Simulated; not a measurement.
Pt: computed property card

Pt:
```cif
data_Pt4
_chemical_formula_sum 'Pt4'
_space_group_name_H-M_alt 'Fm-3m'
_space_group_IT_number 225
_space_group_name_Hall '-F 4 2 3'
_cell_length_a 3.89374
_cell_length_b 3.89374
_cell_length_c 3.89374
_cell_angle_alpha 90.000
_cell_angle_beta 90.000
_cell_angle_gamma 90.000
loop_
_atom_site_label
_atom_site_type_symbol
_atom_site_symmetry_multiplicity
_atom_site_Wyckoff_symbol
_atom_site_fract_x
_atom_site_fract_y
_atom_site_fract_z
_atom_site_occupancy
Pt1 Pt 4 a 0.00000 0.00000 0.00000 1
```
(The calculation used a cell of 1 atom; values per cell refer to that cell.)

Space group Fm-3m (No. 225), fcc (Cu type); conventional cell a = 3.8937 Å, b = 3.8937 Å, c = 3.8937 Å, α = 90.00°, β = 90.00°, γ = 90.00°.

Method: plane-wave PAW LDA. Geometry: relaxed at this level of theory. Other levels are named where they apply.

### Cell and energy

```yaml
volume_per_atom: 14.76 Å³
density: 21.95 g/cm³
```

### Electronic structure

```yaml
electronic_character: metallic (no gap)
Density of states at the Fermi level: 2.0 states/eV per atom (mean over ±0.08 eV)
```

### Mechanics

```yaml
Bulk modulus (Birch–Murnaghan fit): 307 GPa
Pressure derivative B′: 5.3
Elastic constants (relaxed ions, GPa): C11 = 383, C12 = 269, C44 = 91.2
mechanical_stability: stable (all eigenvalues of C positive)
hill_bulk_and_shear_moduli: 307 and 75.5 GPa
Young's modulus: 209 GPa
Poisson's ratio: 0.39
debye_temperature_from_the_elastic_constants: 254 K
```

Measured values beside these (the calculation is for a static lattice, so differences also hold thermal and zero-point effects unless the basis says static lattice):

```tsv
quantity	measured	LDA	basis and source
a (Å)	3.913	3.894	static lattice; 0 K; static lattice: zero-point anharmonic expansion removed; as given in Daniel Mejia-Rodriguez, S. B. Trickey, Physical review. B. (2018), arXiv:1807.09216
B₀ (GPa)	289	307	static lattice; 0 K; corrected for temperature and zero-point phonon effects; as given in H. Levämäki, M. P. J. Punkkinen, K. Kokko et al., Physical Review B (2014), arXiv:1402.3671
C11 (GPa)	358	383	0 K or low temperature; 0 K; low-temperature values given for 0 K; zero-point effects included; as given in Changle Li, Song Lu, Levente Vitos, Scripta Materialia (2021), arXiv:2102.01972
C12 (GPa)	254	269	0 K or low temperature; 0 K; low-temperature values given for 0 K; zero-point effects included; as given in Changle Li, Song Lu, Levente Vitos, Scripta Materialia (2021), arXiv:2102.01972
C44 (GPa)	77.4	91.2	0 K or low temperature; 0 K; low-temperature values given for 0 K; zero-point effects included; as given in Changle Li, Song Lu, Levente Vitos, Scripta Materialia (2021), arXiv:2102.01972
```

The LDA relaxation kept the symmetry of its start. No spin polarisation was allowed. As this level gives no gap, shear constants depend on the k-mesh and smearing (Fermi–Dirac, 0.1 eV here). On the denser mesh and wider smearing of the elastic run this cell carries a stress of 0.4 GPa. Scalar-relativistic: spin–orbit coupling is off unless named, which matters more the heavier the elements.

Potentials: the later of the program's two PAW sets.
